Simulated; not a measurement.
# BPH2 (triplet): wB97M-V, HSE06, B2PLYP, PBE-QIDH, RPA-PBE over vertical spin and charge gaps and displaced geometries, cc-pVDZ, part 2 of 3

Gaussian basis; cc-pVDZ, all electrons in the functionals, frozen cores in the correlation of double hybrids and RPA. Earlier steps stand in the parts before.

## Step 9: HSE06, charge 0, triplet

Input file in.yaml:

```yaml
crystal:
  periodic: [false, false, false]
  atoms:
    - {symbol: B, position_ang: [0.000000, 0.000000, 1.306995]}
    - {symbol: P, position_ang: [0.000000, 0.000000, -0.580784]}
    - {symbol: H, position_ang: [0.000000, 1.031797, 1.914372]}
    - {symbol: H, position_ang: [0.000000, -1.031797, 1.914372]}
basis:
  gaussian: {orbitals: cc-pVDZ}
magnetization: {spin_polarized: true, initial_magnetization: 2}
hamiltonian: {xc: {name: HSE06}}
```

On the command line:

```bash
$ dft run in.yaml --threads 1 --pin off --events-out ev --progress --plain --max-ram 2393MiB
```

What it wrote, cut to the lines that bear on the results:

```text
Functional definition: HSE06
  name "HSE06"
  cite "Heyd, Scuseria & Ernzerhof, J. Chem. Phys. 118, 8207 (2003) doi:10.1063/1.1564060"
  cite "Krukau, Vydrov, Izmaylov & Scuseria, J. Chem. Phys. 125, 224106 (2006) doi:10.1063/1.2404663"
  cite "Heyd & Scuseria, J. Chem. Phys. 120, 7274 (2004) doi:10.1063/1.1668634"
  cite "Ernzerhof & Perdew, J. Chem. Phys. 109, 3313 (1998) doi:10.1063/1.476928"
[...]
409 factors; integrals over basis functions are off by at most 8.1e-4 eV
40 factors; integrals over basis functions are off by at most 2.3e-6 eV
[...]
mean field -9990.24071375 eV, -367.1345746019 hartree, gradient 8.6e-5 eV, S^2 2.005947; 0 other end points of the search recorded, 0 dependent functions left out
reference -9990.24074362 eV, -367.1345756995 hartree; 12, 10 occupied and 30, 32 virtual orbitals, 409 factors
Total energy: -9990.24074362 eV, -367.1345756995 hartree
```

Run time: 4.8 s. Hardware: 1 thread of Intel Xeon at 2.50GHz, shared host.

From the report: ⟨S²⟩ of the determinant 2.006 (pure triplet: 2.00).

## Step 10: HSE06, displaced geometry v2

Input file in.yaml:

```yaml
crystal:
  periodic: [false, false, false]
  atoms:
    - {symbol: B, position_ang: [0.118741, -0.003543, 1.298220]}
    - {symbol: P, position_ang: [-0.046134, 0.004831, -0.577965]}
    - {symbol: H, position_ang: [0.030487, 1.004204, 1.909011]}
    - {symbol: H, position_ang: [0.113595, -1.114659, 1.927225]}
basis:
  gaussian: {orbitals: cc-pVDZ}
magnetization: {spin_polarized: true, initial_magnetization: 2}
hamiltonian: {xc: {name: HSE06}}
```

The command is unchanged.

What it wrote, cut to the lines that bear on the results:

```text
Functional definition: HSE06
  name "HSE06"
  cite "Heyd, Scuseria & Ernzerhof, J. Chem. Phys. 118, 8207 (2003) doi:10.1063/1.1564060"
  cite "Krukau, Vydrov, Izmaylov & Scuseria, J. Chem. Phys. 125, 224106 (2006) doi:10.1063/1.2404663"
  cite "Heyd & Scuseria, J. Chem. Phys. 120, 7274 (2004) doi:10.1063/1.1668634"
  cite "Ernzerhof & Perdew, J. Chem. Phys. 109, 3313 (1998) doi:10.1063/1.476928"
[...]
409 factors; integrals over basis functions are off by at most 9.0e-4 eV
41 factors; integrals over basis functions are off by at most 1.3e-6 eV
[...]
mean field -9990.16774534 eV, -367.1318930623 hartree, gradient 6.9e-5 eV, S^2 2.005982; 0 other end points of the search recorded, 0 dependent functions left out
reference -9990.16777514 eV, -367.1318941574 hartree; 12, 10 occupied and 30, 32 virtual orbitals, 409 factors
Total energy: -9990.16777514 eV, -367.1318941574 hartree
```

Wall time 4.7 s (1 thread of Intel Xeon at 2.50GHz, shared host).

From the report: ⟨S²⟩ of the determinant 2.006 (pure triplet: 2.00).

From charge 0, triplet: +0.073 eV.

## Step 11: B2PLYP, charge 0, triplet

Input file in.yaml:

```yaml
crystal:
  periodic: [false, false, false]
  atoms:
    - {symbol: B, position_ang: [0.000000, 0.000000, 1.306995]}
    - {symbol: P, position_ang: [0.000000, 0.000000, -0.580784]}
    - {symbol: H, position_ang: [0.000000, 1.031797, 1.914372]}
    - {symbol: H, position_ang: [0.000000, -1.031797, 1.914372]}
basis:
  gaussian: {orbitals: cc-pVDZ}
magnetization: {spin_polarized: true, initial_magnetization: 2}
hamiltonian: {xc: {name: B2PLYP}}
correlation: {electrons: outside_noble_gas}
```

Launched as before.

What it wrote, cut to the lines that bear on the results:

```text
Functional definition: B2PLYP
  name "B2PLYP"
  cite "Grimme, J. Chem. Phys. 124, 034108 (2006) doi:10.1063/1.2148954"
  cite "Becke, Phys. Rev. A 38, 3098 (1988) doi:10.1103/PhysRevA.38.3098"
  cite "Lee, Yang & Parr, Phys. Rev. B 37, 785 (1988) doi:10.1103/PhysRevB.37.785"
[...]
409 factors; integrals over basis functions are off by at most 8.1e-4 eV
[...]
mean field -9989.05979411 eV, -367.0911766057 hartree, gradient 4.8e-6 eV, S^2 2.007900; 0 other end points of the search recorded, 0 dependent functions left out
6 core orbitals not correlated: weight in the atoms' cores, before any rotation towards them, 1.000 or more for the frozen orbitals, at most 0.000 for the correlated occupied ones
reference -9989.05992672 eV, -367.0911814790 hartree; 6, 4 occupied and 30, 32 virtual orbitals, 409 factors
second order -5.45009805 eV of doubles, -0.00000000 eV of singles
Total energy: -9990.53145319 eV, -367.1452590795 hartree
```

Run time: 5.5 s. Hardware: 1 thread of Intel Xeon at 2.50GHz, shared host.

From the report: ⟨S²⟩ of the determinant 2.008 (pure triplet: 2.00).

## Step 12: B2PLYP, charge 0, singlet

Changes to in.yaml since step 11:

```diff
@@ -9,3 +9,3 @@
   gaussian: {orbitals: cc-pVDZ}
-magnetization: {spin_polarized: true, initial_magnetization: 2}
+magnetization: {spin_polarized: true, initial_magnetization: 0}
 hamiltonian: {xc: {name: B2PLYP}}
```

The command is unchanged.

What it wrote, cut to the lines that bear on the results:

```text
Functional definition: B2PLYP
  name "B2PLYP"
  cite "Grimme, J. Chem. Phys. 124, 034108 (2006) doi:10.1063/1.2148954"
  cite "Becke, Phys. Rev. A 38, 3098 (1988) doi:10.1103/PhysRevA.38.3098"
  cite "Lee, Yang & Parr, Phys. Rev. B 37, 785 (1988) doi:10.1103/PhysRevB.37.785"
[...]
409 factors; integrals over basis functions are off by at most 8.1e-4 eV
[...]
mean field -9988.94913466 eV, -367.0871099458 hartree, gradient 1.6e-6 eV, S^2 0.790387; 5 other end points of the search recorded, 0 dependent functions left out
6 core orbitals not correlated: weight in the atoms' cores, before any rotation towards them, 1.000 or more for the frozen orbitals, at most 0.000 for the correlated occupied ones
reference -9988.94926360 eV, -367.0871146843 hartree; 5, 5 occupied and 31, 31 virtual orbitals, 409 factors
second order -5.70569294 eV of doubles, -0.00000000 eV of singles
Total energy: -9990.48980069 eV, -367.1437283783 hartree
```

Wall time 13 s (1 thread of Intel Xeon at 2.50GHz, shared host).

From the report: ⟨S²⟩ of the determinant 0.790 (pure singlet: 0.00). The determinant is far from a pure spin state, so its energy mixes those of several spin states (harmless only where they are near-degenerate, as at dissociation).

From charge 0, triplet: +0.042 eV.

## Step 13: B2PLYP, charge 0, quintet

Changes to in.yaml since step 12:

```diff
@@ -9,3 +9,3 @@
   gaussian: {orbitals: cc-pVDZ}
-magnetization: {spin_polarized: true, initial_magnetization: 0}
+magnetization: {spin_polarized: true, initial_magnetization: 4}
 hamiltonian: {xc: {name: B2PLYP}}
```

Same command.

What it wrote, cut to the lines that bear on the results:

```text
Functional definition: B2PLYP
  name "B2PLYP"
  cite "Grimme, J. Chem. Phys. 124, 034108 (2006) doi:10.1063/1.2148954"
  cite "Becke, Phys. Rev. A 38, 3098 (1988) doi:10.1103/PhysRevA.38.3098"
  cite "Lee, Yang & Parr, Phys. Rev. B 37, 785 (1988) doi:10.1103/PhysRevB.37.785"
[...]
409 factors; integrals over basis functions are off by at most 8.1e-4 eV
[...]
mean field -9984.88479705 eV, -366.9377482937 hartree, gradient 3.3e-6 eV, S^2 6.004224; 0 other end points of the search recorded, 0 dependent functions left out
6 core orbitals not correlated: weight in the atoms' cores, before any rotation towards them, 1.000 or more for the frozen orbitals, at most 0.000 for the correlated occupied ones
reference -9984.88492714 eV, -366.9377530744 hartree; 7, 3 occupied and 29, 33 virtual orbitals, 409 factors
second order -5.29320344 eV of doubles, -0.00000000 eV of singles
Total energy: -9986.31409207 eV, -366.9902739168 hartree
```

Run time: 6.5 s. Hardware: 1 thread of Intel Xeon at 2.50GHz, shared host.

From the report: ⟨S²⟩ of the determinant 6.004 (pure quintet: 6.00).

From charge 0, triplet: +4.217 eV.

## Step 14: B2PLYP, charge 1, doublet

Changes to in.yaml since step 13:

```diff
@@ -9,3 +9,4 @@
   gaussian: {orbitals: cc-pVDZ}
-magnetization: {spin_polarized: true, initial_magnetization: 4}
+total_charge: 1
+magnetization: {spin_polarized: true, initial_magnetization: 1}
 hamiltonian: {xc: {name: B2PLYP}}
```

Same command.

What it wrote, cut to the lines that bear on the results:

```text
Functional definition: B2PLYP
  name "B2PLYP"
  cite "Grimme, J. Chem. Phys. 124, 034108 (2006) doi:10.1063/1.2148954"
  cite "Becke, Phys. Rev. A 38, 3098 (1988) doi:10.1103/PhysRevA.38.3098"
  cite "Lee, Yang & Parr, Phys. Rev. B 37, 785 (1988) doi:10.1103/PhysRevB.37.785"
[...]
409 factors; integrals over basis functions are off by at most 8.1e-4 eV
[...]
mean field -9979.93054316 eV, -366.7556828211 hartree, gradient 7.3e-6 eV, S^2 0.755975; 4 other end points of the search recorded, 0 dependent functions left out
6 core orbitals not correlated: weight in the atoms' cores, before any rotation towards them, 1.000 or more for the frozen orbitals, at most 0.000 for the correlated occupied ones
reference -9979.93066255 eV, -366.7556872087 hartree; 5, 4 occupied and 31, 32 virtual orbitals, 409 factors
second order -5.18732086 eV of doubles, -0.00000000 eV of singles
Total energy: -9981.33123918 eV, -366.8071574506 hartree
```

Run time: 7 s. Hardware: 1 thread of Intel Xeon at 2.50GHz, shared host.

From the report: ⟨S²⟩ of the determinant 0.756 (pure doublet: 0.75).

From charge 0, triplet: +9.200 eV.

## Step 15: B2PLYP, charge 1, quartet

Changes to in.yaml since step 14:

```diff
@@ -10,3 +10,3 @@
 total_charge: 1
-magnetization: {spin_polarized: true, initial_magnetization: 1}
+magnetization: {spin_polarized: true, initial_magnetization: 3}
 hamiltonian: {xc: {name: B2PLYP}}
```

The command is unchanged.

What it wrote, cut to the lines that bear on the results:

```text
Functional definition: B2PLYP
  name "B2PLYP"
  cite "Grimme, J. Chem. Phys. 124, 034108 (2006) doi:10.1063/1.2148954"
  cite "Becke, Phys. Rev. A 38, 3098 (1988) doi:10.1103/PhysRevA.38.3098"
  cite "Lee, Yang & Parr, Phys. Rev. B 37, 785 (1988) doi:10.1103/PhysRevB.37.785"
[...]
409 factors; integrals over basis functions are off by at most 8.1e-4 eV
[...]
mean field -9978.90030335 eV, -366.7178222067 hartree, gradient 7.1e-6 eV, S^2 3.752468; 0 other end points of the search recorded, 0 dependent functions left out
6 core orbitals not correlated: weight in the atoms' cores, before any rotation towards them, 1.000 or more for the frozen orbitals, at most 0.000 for the correlated occupied ones
reference -9978.90042244 eV, -366.7178265832 hartree; 6, 3 occupied and 30, 33 virtual orbitals, 409 factors
second order -4.78260991 eV of doubles, -0.00000000 eV of singles
Total energy: -9980.19172712 eV, -366.7652811547 hartree
```

Wall time 3.5 s (1 thread of Intel Xeon at 2.50GHz, shared host).

From the report: ⟨S²⟩ of the determinant 3.752 (pure quartet: 3.75).

From charge 0, triplet: +10.340 eV.

## Step 16: B2PLYP, displaced geometry v1

Input file in.yaml:

```yaml
crystal:
  periodic: [false, false, false]
  atoms:
    - {symbol: B, position_ang: [0.000785, 0.010874, 1.316671]}
    - {symbol: P, position_ang: [-0.000048, -0.005269, -0.582261]}
    - {symbol: H, position_ang: [0.047916, 1.085838, 1.870281]}
    - {symbol: H, position_ang: [-0.054861, -1.040570, 1.900084]}
basis:
  gaussian: {orbitals: cc-pVDZ}
magnetization: {spin_polarized: true, initial_magnetization: 2}
hamiltonian: {xc: {name: B2PLYP}}
correlation: {electrons: outside_noble_gas}
```

Same command.

What it wrote, cut to the lines that bear on the results:

```text
Functional definition: B2PLYP
  name "B2PLYP"
  cite "Grimme, J. Chem. Phys. 124, 034108 (2006) doi:10.1063/1.2148954"
  cite "Becke, Phys. Rev. A 38, 3098 (1988) doi:10.1103/PhysRevA.38.3098"
  cite "Lee, Yang & Parr, Phys. Rev. B 37, 785 (1988) doi:10.1103/PhysRevB.37.785"
[...]
409 factors; integrals over basis functions are off by at most 9.0e-4 eV
[...]
mean field -9989.05054999 eV, -367.0908368905 hartree, gradient 5.0e-6 eV, S^2 2.007865; 0 other end points of the search recorded, 0 dependent functions left out
6 core orbitals not correlated: weight in the atoms' cores, before any rotation towards them, 1.000 or more for the frozen orbitals, at most 0.000 for the correlated occupied ones
reference -9989.05068278 eV, -367.0908417703 hartree; 6, 4 occupied and 30, 32 virtual orbitals, 409 factors
second order -5.45773322 eV of doubles, -0.00000000 eV of singles
Total energy: -9990.52427075 eV, -367.1449951293 hartree
```

Wall time 3.2 s (1 thread of Intel Xeon at 2.50GHz, shared host).

From the report: ⟨S²⟩ of the determinant 2.008 (pure triplet: 2.00).

From charge 0, triplet: +0.007 eV.

## Step 17: B2PLYP, displaced geometry v2

Input file in.yaml:

```yaml
crystal:
  periodic: [false, false, false]
  atoms:
    - {symbol: B, position_ang: [0.118741, -0.003543, 1.298220]}
    - {symbol: P, position_ang: [-0.046134, 0.004831, -0.577965]}
    - {symbol: H, position_ang: [0.030487, 1.004204, 1.909011]}
    - {symbol: H, position_ang: [0.113595, -1.114659, 1.927225]}
basis:
  gaussian: {orbitals: cc-pVDZ}
magnetization: {spin_polarized: true, initial_magnetization: 2}
hamiltonian: {xc: {name: B2PLYP}}
correlation: {electrons: outside_noble_gas}
```

Same command.

What it wrote, cut to the lines that bear on the results:

```text
Functional definition: B2PLYP
  name "B2PLYP"
  cite "Grimme, J. Chem. Phys. 124, 034108 (2006) doi:10.1063/1.2148954"
  cite "Becke, Phys. Rev. A 38, 3098 (1988) doi:10.1103/PhysRevA.38.3098"
  cite "Lee, Yang & Parr, Phys. Rev. B 37, 785 (1988) doi:10.1103/PhysRevB.37.785"
[...]
409 factors; integrals over basis functions are off by at most 9.0e-4 eV
[...]
mean field -9988.97206185 eV, -367.0879525047 hartree, gradient 3.9e-6 eV, S^2 2.007972; 0 other end points of the search recorded, 0 dependent functions left out
6 core orbitals not correlated: weight in the atoms' cores, before any rotation towards them, 1.000 or more for the frozen orbitals, at most 0.000 for the correlated occupied ones
reference -9988.97219466 eV, -367.0879573852 hartree; 6, 4 occupied and 30, 32 virtual orbitals, 409 factors
second order -5.47886360 eV of doubles, -0.00000000 eV of singles
Total energy: -9990.45148783 eV, -367.1423204066 hartree
```

Wall time 5.5 s (1 thread of Intel Xeon at 2.50GHz, shared host).

From the report: ⟨S²⟩ of the determinant 2.008 (pure triplet: 2.00).

From charge 0, triplet: +0.080 eV.

## Step 18: PBE-QIDH, charge 0, triplet

Input file in.yaml:

```yaml
crystal:
  periodic: [false, false, false]
  atoms:
    - {symbol: B, position_ang: [0.000000, 0.000000, 1.306995]}
    - {symbol: P, position_ang: [0.000000, 0.000000, -0.580784]}
    - {symbol: H, position_ang: [0.000000, 1.031797, 1.914372]}
    - {symbol: H, position_ang: [0.000000, -1.031797, 1.914372]}
basis:
  gaussian: {orbitals: cc-pVDZ}
magnetization: {spin_polarized: true, initial_magnetization: 2}
hamiltonian: {xc: {name: PBE-QIDH}}
correlation: {electrons: outside_noble_gas}
```

The command is unchanged.

What it wrote, cut to the lines that bear on the results:

```text
Functional definition: PBE-QIDH
  name "PBE-QIDH"
  cite "Brémond, Sancho-García, Pérez-Jiménez & Adamo, J. Chem. Phys. 141, 031101 (2014) doi:10.1063/1.4890314"
  cite "Perdew, Burke & Ernzerhof, Phys. Rev. Lett. 77, 3865 (1996) doi:10.1103/PhysRevLett.77.3865"
[...]
409 factors; integrals over basis functions are off by at most 8.1e-4 eV
[...]
mean field -9985.90133480 eV, -366.9751053670 hartree, gradient 7.6e-6 eV, S^2 2.011080; 0 other end points of the search recorded, 0 dependent functions left out
6 core orbitals not correlated: weight in the atoms' cores, before any rotation towards them, 1.000 or more for the frozen orbitals, at most 0.000 for the correlated occupied ones
reference -9985.90134403 eV, -366.9751057062 hartree; 6, 4 occupied and 30, 32 virtual orbitals, 409 factors
second order -4.98923937 eV of doubles, -0.00000000 eV of singles
Total energy: -9987.56442382 eV, -367.0362227612 hartree
```

It took 3.7 s on 1 thread of Intel Xeon at 2.50GHz, shared host.

From the report: ⟨S²⟩ of the determinant 2.011 (pure triplet: 2.00).

(Continued in part 3 of 3.)
